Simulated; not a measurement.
Data sheet: KNbO3 (DFT)

KNbO3:
```
KNbO3
1.0
    3.95354     0.00000     0.00000
    0.00000     3.95354     0.00000
    0.00000     0.00000     3.95354
K Nb O
1 1 3
Direct
  0.00000   0.00000   0.00000
  0.50000   0.50000   0.50000
  0.00000   0.50000   0.50000
  0.50000   0.50000   0.00000
  0.50000   0.00000   0.50000
```

Space group Pm-3m (No. 221), cubic perovskite; conventional cell a = b = c = 3.954 Å, α = β = γ = 90.00°.

Method: LDA in a plane-wave PAW code. Structure relaxed to zero pressure with the same functional. Other levels are named where they apply.

**Cell and energy**

Volume per atom: 12.36 Å³
Density: 4.84 g/cm³
Formation energy from the elements (no fitted shifts): -261 kJ/mol of atoms

**Electronic structure**

Band gap: 1.55 eV (indirect)
Valence-band maximum: at R
Conduction-band minimum: at Γ
Smallest direct gap on the standard path: 2.20 eV
Electron effective mass, band 1 of 3 at the edge: 7.4 along [100], 0.56 along [110], 0.43 along [111] (mₑ)
Electron effective mass, band 2 of 3 at the edge: 0.25 along [100], 0.42 along [110], 0.34 along [111] (mₑ)
Electron effective mass, band 3 of 3 at the edge: 0.25 along [100], 0.25 along [110], 0.34 along [111] (mₑ)

**Mechanics**

- Bulk modulus (Birch–Murnaghan fit) = 205 GPa
- Pressure derivative B′ = 4.4
- Elastic constants (relaxed ions, GPa) = C11 = 453, C12 = 81.3, C44 = 95.7
- Mechanical stability = stable (all eigenvalues of C positive)
- Hill bulk and shear moduli = 205 and 125 GPa
- Young's modulus = 312 GPa
- Poisson's ratio = 0.25
- Debye temperature from the elastic constants = 727 K

**Dielectric response**

- Electronic dielectric constant ε∞ (DFPT): 6.35
- Born charges (a third of the trace): K +1.14, Nb +9.52, O -3.55 e

**Phonons**

Highest zone-centre frequency (without LO–TO term): 510 cm⁻¹
Zone-centre stability: unstable, softest mode 159i cm⁻¹
Dynamical stability on the path: unstable, down to 166i cm⁻¹

Measured values beside these (the calculation is for a static lattice, so differences also hold thermal and zero-point effects unless the basis says static lattice):

| quantity | measured | LDA | basis and source |
|---|---|---|---|
| a (Å) | 4.020 | 3.954 | high temperature; as given in Yubo Zhang, Jianwei Sun, John P. Perdew et al., Physical review. B. (2017), arXiv:1702.04817 |

This is a known high-temperature phase of the composition, computed here at zero pressure and temperature. The LDA relaxation kept the symmetry of its start. No spin polarisation was allowed. The references are the lowest solids computed at this level, not always the standard phases (solids in place of the gases). Scalar-relativistic: spin–orbit coupling is off unless named, which matters more the heavier the elements.

Potentials: the later of the program's two PAW sets.
